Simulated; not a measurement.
## Rock-salt SrS: properties by level of theory

Reference values: lattice constant a 6.024 Å (measured, temperature not stated, no zero-point or thermal correction; as tabulated in Roshan et al. (2021), arXiv:2110.13857); cohesive energy 4.75 ± 0.03 eV/atom (worked out here from tabulated enthalpies at 298 K, copied from a table, unchecked, brought to a static lattice with a Debye model, atoms in their spin–orbit ground levels; inputs from the CRC Handbook).

| level (code) | lattice parameter a (Å) | bulk modulus B0 (GPa) | cohesive energy (eV/atom) | band gap (eV) |
|---|---|---|---|---|
| LDA | 5.904 | ___ | ___ | 2.14 |
| PBEsol | 5.970 | ___ | ___ | 2.29 |
| B3LYP (VWN-RPA form) | ___ | ___ | 4.24 | ___ |
| Hartree–Fock | 6.213 | ___ | 3.58 | ___ |

### Question
What belongs in the gaps?

### Answer

- LDA, bulk modulus B0 (GPa): 58.4
- LDA, cohesive energy (eV/atom): 5.14
- PBEsol, bulk modulus B0 (GPa): 53.2
- PBEsol, cohesive energy (eV/atom): 4.80
- B3LYP (VWN-RPA form), lattice parameter a (Å): 6.105
- B3LYP (VWN-RPA form), bulk modulus B0 (GPa): 48.4
- B3LYP (VWN-RPA form), band gap (eV): 3.99
- Hartree–Fock, bulk modulus B0 (GPa): 46.7
- Hartree–Fock, band gap (eV): 9.76

Differences from the reference values (errors of the level alone only where the reference is corrected to a static lattice):

```csv
level,lattice constant a (%),cohesive energy (eV/atom)
LDA,-1.99,+0.39
PBEsol,-0.90,+0.05
B3LYP (VWN-RPA form),+1.34,-0.51
Hartree–Fock,+3.14,-1.17
```

Nearest: lattice constant a, not ranked (reference at room or unstated temperature); cohesive energy, not ranked (one source).

Computed values are for a static lattice. Levels without +SOC have no spin–orbit coupling; where heavier elements are present it shifts gaps, mostly down, and can invert bands.  Each level is taken at its own relaxed cell. Cutoffs and k meshes differ between the levels. The program's density-functional and Hartree–Fock values are scalar-relativistic unless marked +SOC, with PAW data made under PBE.

The program's density-functional and Hartree–Fock values are scalar-relativistic unless marked +SOC, with PAW data made under PBE.

Differences are worked out from the printed values.

Free atoms are spin-polarised, in the lowest state found; at levels without +SOC their spin–orbit coupling is left out.

Static lattice: no zero-point or thermal effects.
